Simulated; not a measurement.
System: 1T (CdI2-type) HfS2. Method: r²SCAN+rVV10 (PAW).

Settings: plane-wave cutoff 600 eV, 12×12×6 k mesh (along the axes of the cell as run), scalar-relativistic PAW data made under PBE.

Computed at the level's own relaxed cell.

Elastic tensor (GPa, Voigt notation, ions relaxed):

```
  152.5    28.5     8.2    -3.0     0.0     0.0
   28.5   152.5     8.2     3.0     0.0     0.0
    8.2     8.2    36.5     0.0     0.0     0.0
   -3.0     3.0     0.0    10.3     0.0     0.0
    0.0     0.0     0.0     0.0    10.3    -3.0
    0.0     0.0     0.0     0.0    -3.0    62.0
```

Task: Work out the Voigt, Reuss and Hill averages of the bulk and shear moduli, Young's modulus and Poisson's ratio from the printed constants.

Result: K_V = [C11 + C22 + C33 + 2(C12 + C13 + C23)]/9 = [341.5 + 2 × 44.9]/9 = 47.9 GPa. G_V = [341.5 − 44.9 + 3 × 82.6]/15 = 36.3 GPa. From the compliances S = C⁻¹, K_R = 29.3 and G_R = 18.2 GPa. Hill means: K = 38.6, G = 27.2 GPa. E = 9KG/(3K + G) = 66 GPa, ν = (3K − 2G)/(6K + 2G) = 0.21, K/G = 1.42.

Measured, for comparison: elastic constant C33 39.4 GPa (temperature not stated, not corrected to a static lattice; as tabulated in Björkman et al. (2012), arXiv:1206.3542). Computed (rounded) less measured: elastic constant C33 -7 %.

Spin–orbit coupling is not included.

Static lattice: no zero-point or thermal effects.
